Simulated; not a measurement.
# C₂H₂OS₂: a spread of methods and bases, part 2 of 2

Gaussian basis; the settings change from run to run. Earlier steps stand in the parts before.

## (7) wPBEh/def2-TZVPD

Options: atoms shaken by 0.15 Å, a point charge of 1.00 e beside it.

The input, in.yaml:

```yaml
crystal:
  periodic: [false, false, false]
  atoms:
    - {symbol: O, position_ang: [-1.352672, -1.062602, 0.399102]}
    - {symbol: C, position_ang: [-0.264479, -0.301850, 0.839140]}
    - {symbol: S, position_ang: [0.837001, 0.263114, 0.772116]}
    - {symbol: C, position_ang: [0.397085, 0.708426, -1.080853]}
    - {symbol: S, position_ang: [2.041284, 1.378892, -2.131762]}
    - {symbol: H, position_ang: [-0.588944, -0.805115, 2.350866]}
    - {symbol: H, position_ang: [-0.303827, 0.084219, -1.449789]}
basis:
  gaussian: {orbitals: def2-TZVPD, point_charges: [{charge: 1.00, position_ang: [5.317, -0.940, 0.822]}]}
hamiltonian: {xc: {name: wPBEh}}
```

Started as:

```bash
> dft run in.yaml --threads 2 --pin off --events-out ev --progress --plain --max-ram 4352MiB
```

Standard output:

```text
Functional definition: wPBEh
  name "wPBEh"
  cite "Heyd, Scuseria & Ernzerhof, J. Chem. Phys. 118, 8207 (2003) doi:10.1063/1.1564060"
  cite "Krukau, Vydrov, Izmaylov & Scuseria, J. Chem. Phys. 125, 224106 (2006) doi:10.1063/1.2404663"
  cite "Heyd & Scuseria, J. Chem. Phys. 120, 7274 (2004) doi:10.1063/1.1668634"
  cite "Ernzerhof & Perdew, J. Chem. Phys. 109, 3313 (1998) doi:10.1063/1.476928"
  cite "Perdew, Burke & Ernzerhof, Phys. Rev. Lett. 77, 3865 (1996) doi:10.1103/PhysRevLett.77.3865"
  parent pbe
  parameter a = 0.25
  parameter omega = 0.11/bohr
  exchange = wpbe_x - a*pbe_x_sr(omega) + a*exact_x_sr(omega)
  correlation = pbe_c
1264 factors; their error is unknown
119 factors; integrals over basis functions are off by at most 2.0e-5 eV
mean field evaluation 1: about -25788.8894 eV, gradient 7.3e1 eV
mean field evaluation 2: about -25599.7830 eV, gradient 2.2e2 eV
mean field evaluation 4: about -25792.5608 eV, gradient 5.8e1 eV
mean field evaluation 8: about -25801.1935 eV, gradient 1.6e0 eV
mean field evaluation 16: about -25801.2632 eV, gradient 2.5e-2 eV
mean field -25801.26321526 eV, -948.1789344363 hartree, gradient 2.6e-5 eV, S^2 0.000000; 1 other end points of the search recorded, 0 dependent functions left out
reference -25801.26328870 eV, -948.1789371353 hartree; 27, 27 occupied and 197, 197 virtual orbitals, 1264 factors
Total energy: -25801.26328870 eV, -948.1789371353 hartree
```

Run time: 7.5 s. Hardware: 2 threads of Arm Neoverse V2, shared host; peak memory 0.46 GiB.

## (8) wB97X-V/aug-pcseg-2

The input, in.yaml:

```yaml
crystal:
  periodic: [false, false, false]
  atoms:
    - {symbol: O, position_ang: [-1.439030, -0.994348, 0.343914]}
    - {symbol: C, position_ang: [-0.627216, -0.576459, 1.111288]}
    - {symbol: S, position_ang: [0.802120, 0.407594, 0.692145]}
    - {symbol: C, position_ang: [0.619226, 0.526898, -1.026495]}
    - {symbol: S, position_ang: [1.638609, 1.321222, -1.982850]}
    - {symbol: H, position_ang: [-0.665159, -0.753747, 2.200740]}
    - {symbol: H, position_ang: [-0.267152, 0.000843, -1.384343]}
basis:
  gaussian: {orbitals: aug-pcseg-2}
hamiltonian: {xc: {name: wB97X-V}}
output: {forces: true}
```

Same command.

Standard output:

```text
Functional definition: wB97X-V
  name "wB97X-V"
  cite "Mardirossian & Head-Gordon, Phys. Chem. Chem. Phys. 16, 9904 (2014) doi:10.1039/C3CP54374A"
  cite "Becke, J. Chem. Phys. 107, 8554 (1997) doi:10.1063/1.475007"
  cite "Vydrov & Van Voorhis, J. Chem. Phys. 133, 244103 (2010) doi:10.1063/1.3521275"
  parameter omega = 0.3/bohr
  parameter cx = 0.167
  parameter cx1 = 0.603
  parameter cx2 = 1.194
  parameter css0 = 0.556
  parameter css1 = -0.257
  parameter cos0 = 1.219
  parameter cos1 = -1.850
  parameter b = 6.0
  parameter c = 0.01
  exchange = spin_sum(e_x_unif_sr(omega)*poly(b97_u_x, 1 - cx, cx1, cx2)) + cx*exact_x_sr(omega) + exact_x_lr(omega)
  correlation = spin_sum(e_c_pw_same_spin*poly(b97_u_same, css0, css1))
      + integral(e_c_pw_opposite_spin*poly(b97_u_opposite, cos0, cos1)) + vv10(b, c)
1383 factors; their error is unknown
504 factors; integrals over basis functions are off by at most 3.0e-5 eV
mean field evaluation 1: about -25817.3853 eV, gradient 4.5e1 eV
mean field evaluation 2: about -25813.9247 eV, gradient 6.5e1 eV
mean field evaluation 4: about -25821.2293 eV, gradient 2.2e0 eV
mean field evaluation 8: about -25821.2505 eV, gradient 1.1e-1 eV
mean field evaluation 16: about -25821.2998 eV, gradient 6.1e-4 eV
mean field -25821.29978071 eV, -948.9152646356 hartree, gradient 7.7e-5 eV, S^2 0.000000; 0 other end points of the search recorded, 0 dependent functions left out
the calculation of the forces begins
reference -25821.29977732 eV, -948.9152645109 hartree; 27, 27 occupied and 257, 257 virtual orbitals, 1383 factors
Total energy: -25821.29977732 eV, -948.9152645109 hartree
Atom 0 at    -1.439030    -0.994348     0.343914 Å, force    -0.154435    -0.079582    -0.151647 eV/Å
Atom 1 at    -0.627216    -0.576459     1.111288 Å, force     0.172792     0.083514     0.202895 eV/Å
Atom 2 at     0.802120     0.407594     0.692145 Å, force     0.064524     0.016460     0.179050 eV/Å
Atom 3 at     0.619226     0.526898    -1.026495 Å, force    -0.048286    -0.002264    -0.205142 eV/Å
Atom 4 at     1.638609     1.321222    -1.982850 Å, force    -0.056648    -0.043688     0.047411 eV/Å
Atom 5 at    -0.665159    -0.753747     2.200740 Å, force    -0.027755    -0.013570    -0.027103 eV/Å
Atom 6 at    -0.267152     0.000843    -1.384343 Å, force     0.049810     0.039131    -0.045464 eV/Å
Dipole moment:    -0.041605    -0.092842     0.468510 e Å
```

It took 26 s on 2 threads of Arm Neoverse V2, shared host; peak memory 1.2 GiB.

Largest force 0.279 eV/Å, dipole 2.30 D.

## (9) wB97/def2-mTZVPP

Set apart from the defaults: multiplicity 3, finite nuclei.

Changes to in.yaml since step 8:

```diff
@@ -11,4 +11,5 @@
 basis:
-  gaussian: {orbitals: aug-pcseg-2}
-hamiltonian: {xc: {name: wB97X-V}}
+  gaussian: {orbitals: def2-mTZVPP, nuclear_model: gaussian}
+magnetization: {spin_polarized: true, initial_magnetization: 2}
+hamiltonian: {xc: {name: wB97}}
 output: {forces: true}
```

The command is unchanged.

Standard output:

```text
Functional definition: wB97
  name "wB97"
  cite "Chai & Head-Gordon, J. Chem. Phys. 128, 084106 (2008) doi:10.1063/1.2834918"
  cite "Becke, J. Chem. Phys. 107, 8554 (1997) doi:10.1063/1.475007"
  parameter omega = 0.4/bohr
  parameter cx1 = 1.13116
  parameter cx2 = -2.74915
  parameter cx3 = 12.0900
  parameter cx4 = -5.71642
  parameter css1 = -2.55352
  parameter css2 = 11.8926
  parameter css3 = -26.9452
  parameter css4 = 17.0927
  parameter cos1 = 3.99051
  parameter cos2 = -17.0066
  parameter cos3 = 1.07292
  parameter cos4 = 8.88211
  # The coefficients of nought are those of the uniform gas.
  exchange = spin_sum(e_x_unif_sr(omega)*poly(b97_u_x, 1, cx1, cx2, cx3, cx4)) + exact_x_lr(omega)
  correlation = spin_sum(e_c_pw_same_spin*poly(b97_u_same, 1, css1, css2, css3, css4))
      + integral(e_c_pw_opposite_spin*poly(b97_u_opposite, 1, cos1, cos2, cos3, cos4))
1131 factors; their error is unknown
389 factors; integrals over basis functions are off by at most 1.8e-5 eV
mean field evaluation 1: about -25817.1555 eV, gradient 3.3e1 eV
mean field evaluation 2: about -25811.3169 eV, gradient 5.4e1 eV
mean field evaluation 4: about -25821.8496 eV, gradient 2.2e0 eV
mean field evaluation 8: about -25821.9750 eV, gradient 2.6e-1 eV
mean field evaluation 16: about -25821.9480 eV, gradient 4.4e-3 eV
mean field evaluation 32: about -25821.9480 eV, gradient 3.6e-5 eV
mean field -25821.94804246 eV, -948.9390878154 hartree, gradient 3.6e-5 eV, S^2 2.012115; 2 other end points of the search recorded, 0 dependent functions left out
the calculation of the forces begins
reference -25821.94803490 eV, -948.9390875375 hartree; 28, 26 occupied and 98, 100 virtual orbitals, 1131 factors
Total energy: -25821.94803490 eV, -948.9390875375 hartree
Atom 0 at    -1.439030    -0.994348     0.343914 Å, force    -0.325737    -0.143021    -0.499851 eV/Å
Atom 1 at    -0.627216    -0.576459     1.111288 Å, force     0.624542     0.362346     0.314100 eV/Å
Atom 2 at     0.802120     0.407594     0.692145 Å, force    -0.059767    -0.105220     0.466404 eV/Å
Atom 3 at     0.619226     0.526898    -1.026495 Å, force    -2.279196    -1.737036     1.862435 eV/Å
Atom 4 at     1.638609     1.321222    -1.982850 Å, force     1.924695     1.507635    -1.860895 eV/Å
Atom 5 at    -0.665159    -0.753747     2.200740 Å, force     0.050949     0.037504    -0.027372 eV/Å
Atom 6 at    -0.267152     0.000843    -1.384343 Å, force     0.064515     0.077791    -0.254822 eV/Å
Dipole moment:     0.145579     0.069238     0.175133 e Å
```

Run time: 24 s. Hardware: 2 threads of Arm Neoverse V2, shared host; peak memory 0.47 GiB.

Largest force 3.418 eV/Å, dipole 1.14 D, ⟨S²⟩ 2.012.

## (10) PBE0/def2-TZVPD

This run has atoms shaken by 0.03 Å, D3(BJ) dispersion.

The input, in.yaml:

```yaml
crystal:
  periodic: [false, false, false]
  atoms:
    - {symbol: O, position_ang: [-1.420434, -1.042903, 0.372731]}
    - {symbol: C, position_ang: [-0.613066, -0.624471, 1.149404]}
    - {symbol: S, position_ang: [0.832108, 0.452403, 0.709679]}
    - {symbol: C, position_ang: [0.636981, 0.557780, -1.026533]}
    - {symbol: S, position_ang: [1.618567, 1.354271, -2.007468]}
    - {symbol: H, position_ang: [-0.702736, -0.765856, 2.219349]}
    - {symbol: H, position_ang: [-0.275106, -0.012057, -1.412586]}
basis:
  gaussian: {orbitals: def2-TZVPD}
hamiltonian: {xc: {name: PBE0}, dispersion: d3bj}
output: {forces: true}
```

Launched as before.

Standard output:

```text
Functional definition: PBE0
  name "PBE0"
  cite "Adamo & Barone, J. Chem. Phys. 110, 6158 (1999) doi:10.1063/1.478522"
  cite "Perdew, Burke & Ernzerhof, Phys. Rev. Lett. 77, 3865 (1996) doi:10.1103/PhysRevLett.77.3865"
  parent pbe
  parameter a = 0.25
  parameter kappa = 0.804
  parameter beta = 0.06672455060314922
  exchange = (1 - a)*pbe_x(kappa = kappa, mu = beta*pi^2/3) + a*exact_x
  correlation = pbe_c(beta = beta)
1264 factors; their error is unknown
mean field evaluation 1: about -25807.6432 eV, gradient 5.4e1 eV
mean field evaluation 2: about -25786.1357 eV, gradient 1.1e2 eV
mean field evaluation 4: about -25813.2057 eV, gradient 9.8e0 eV
mean field evaluation 8: about -25813.4136 eV, gradient 2.5e-1 eV
mean field evaluation 16: about -25813.4740 eV, gradient 3.1e-4 eV
mean field -25813.47395754 eV, -948.6276709385 hartree, gradient 2.0e-5 eV, S^2 0.000000; 0 other end points of the search recorded, 0 dependent functions left out
the calculation of the forces begins
reference -25813.47400769 eV, -948.6276727815 hartree; 27, 27 occupied and 197, 197 virtual orbitals, 1264 factors
Total energy: -25813.64027715 eV, -948.6337830715 hartree
Atom 0 at    -1.420434    -1.042903     0.372731 Å, force     0.591621     0.128332     0.285572 eV/Å
Atom 1 at    -0.613066    -0.624471     1.149404 Å, force    -0.089192     0.680449    -1.290078 eV/Å
Atom 2 at     0.832108     0.452403     0.709679 Å, force    -0.765684    -0.634291    -0.159722 eV/Å
Atom 3 at     0.636981     0.557780    -1.026533 Å, force    -1.345340    -0.955544    -0.072769 eV/Å
Atom 4 at     1.618567     1.354271    -2.007468 Å, force     0.228967     0.190319    -0.086881 eV/Å
Atom 5 at    -0.702736    -0.765856     2.219349 Å, force     0.242414    -0.100531     0.639783 eV/Å
Atom 6 at    -0.275106    -0.012057    -1.412586 Å, force     1.137214     0.691266     0.684095 eV/Å
Dipole moment:    -0.071319    -0.114443     0.484455 e Å
```

It took 7 s on 2 threads of Arm Neoverse V2, shared host; peak memory 0.61 GiB.

Largest force 1.652 eV/Å, dipole 2.42 D.

## (11) All runs side by side

| level | charge | multiplicity | geometry | functions | energy (eV) | time |
| --- | --- | --- | --- | --- | --- | --- |
| wB97/6-31G* | 0 | 1 | shaken | 87 | -25820.945 | 16 s |
| wB97/def2-TZVP | 0 | 1 | shaken | 179 | -25823.074 | 34 s |
| rPW86-PBE/aug-cc-pVTZ | 0 | 1 | shaken | 284 | -25853.648 | 27 s |
| rPW86-PBE/def2-mTZVP | 0 | 1 | relaxed | 112 | -25853.193 | 3.4 s |
| B97/STO-3G | 0 | 1 | relaxed | 35 | -25525.657 | 1.2 s |
| wPBEh/def2-TZVPD | 0 | 1 | shaken, point charge | 224 | -25801.263 | 7.5 s |
| wB97X-V/aug-pcseg-2 | 0 | 1 | relaxed | 284 | -25821.300 | 26 s |
| wB97/def2-mTZVPP | 0 | 3 | relaxed | 126 | -25821.948 | 24 s |
| PBE0/def2-TZVPD | 0 | 1 | shaken | 224 | -25813.640 | 7 s |

## (12) Results

What follows sums up all 2 parts.

| quantity | value |
| --- | --- |
| runs | 9 |
| quickest | B97/STO-3G, 1.2 s |
| slowest | wB97/def2-TZVP, 34 s |
| spread of total energies, same state and geometry | 327.5 eV |

**Reading.** Run time spans a factor of 28, from B97/STO-3G to wB97/def2-TZVP. The jobs differ in tasks and options as well as level. Total energies at one charge and spin differ by 328 eV between levels, so only differences within one level mean anything. At the PBE0-D4/def2-TZVP geometry and in the same state, runs without warnings or point charges leave forces up to 0.28 eV/Å (wB97X-V/aug-pcseg-2), against 9.9 eV/Å where the atoms were moved.
